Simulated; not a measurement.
According to PBE in a plane-wave PAW code, AlCo in the CsCl type structure (Pm-3m) relaxes to a = 2.852 Å. Against the elements it lies at -0.59 eV/atom, with no fitted shifts.

Electronic character: metallic (no gap).

Measured, for comparison: a (Å) 2.861 [room temperature; as given in arXiv:1910.09660] against 2.852; ΔH_f (eV/atom) -0.54 [room temperature; 298 K; as given in Amanda Wang, Ryan Kingsbury, Matthew McDermott et al., Scientific Reports (2021), doi:10.1038/s41598-021-94550-5] against -0.59. The calculation is for a static lattice.

The PBE relaxation kept the symmetry of its start. The run is not spin-polarised. The references are the lowest solids computed at this level, not always the standard phases.

Potentials: the later of the program's two PAW sets.
